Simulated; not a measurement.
In PBEsol in a plane-wave PAW code, CsI in the CsCl type structure (Pm-3m) relaxes to a = 4.507 Å. Cs has 8 nearest neighbours from 3.90 Å (cubic); I has 8 nearest neighbours from 3.90 Å (cubic). Against the elements it lies at -1.54 eV/atom, with no fitted shifts.

It is gapped at this level: 3.85 eV (indirect). The valence maximum lies at M and the conduction minimum at Γ. The screened hybrid HSE06 puts the gap at 5.04 eV. Gap from PBEsol with spin–orbit coupling: 3.59 eV. Electrons at the band edge weigh 0.27 mₑ (isotropic). The hole mass is 0.37, 2.6, 2.6 mₑ (principal values).

The bulk modulus is 12.8 GPa.

Measured, for comparison: gap (eV) 6.20 [temperature not stated; as given in arXiv:cond-mat/9809176] against 3.85 (3.59 with spin–orbit coupling); HSE06 5.04; ΔH_f (eV/atom) -1.80 [room temperature; 298 K; as given in Amanda Wang, Ryan Kingsbury, Matthew McDermott et al., Scientific Reports (2021), doi:10.1038/s41598-021-94550-5] against -1.54. The calculation is for a static lattice.

The PBEsol relaxation kept the symmetry of its start. The references are the lowest solids computed at this level, not always the standard phases. Scalar-relativistic: spin–orbit coupling is off unless named, which matters more the heavier the elements.

Potentials: the later of the program's two PAW sets.
